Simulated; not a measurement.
Lattice thermal conductivity of rock salt AgCl

Method: the phonon Boltzmann equation with three-phonon and isotope scattering; PBEsol; third-order constants from a 54-atom supercell out to 5.8 Å, harmonic mesh 6×6×6, k mesh 6×6×6, scattering mesh 17×17×17.

| T (K) | κ (W/m/K) | κ, relaxation time | coherences (mean) |
|---|---|---|---|
| 100 | 1.5 | 1.5 | 0.20 |
| 150 | 1.1 | 1.1 | 0.24 |
| 200 | 0.90 | 0.90 | 0.25 |
| 250 | 0.77 | 0.77 | 0.25 |
| 300 | 0.69 | 0.68 | 0.25 |
| 400 | 0.57 | 0.57 | 0.24 |
| 500 | 0.49 | 0.49 | 0.23 |

The mean free path below which half of the populations' part of κ (κ without the coherences) is carried at 300 K is 0.68 nm and the highest phonon frequency is 5.9 THz. The exponent n of κ ∝ T⁻ⁿ above 300 K is 0.67.

Computed at 300 K against measurement: lattice thermal conductivity 0.69 computed, 1 measured W/(m K) (-31 %; Cormac Toher, Corey Oses, Jose J. Plata et al., Physical Review Materials (2017), arXiv:1611.05714).  

Four-phonon, boundary and defect scattering are left out; adding them would lower the populations' part of κ, while the coherences can change either way.

The crystal is held in this phase throughout; melting and phase transitions are not modelled.
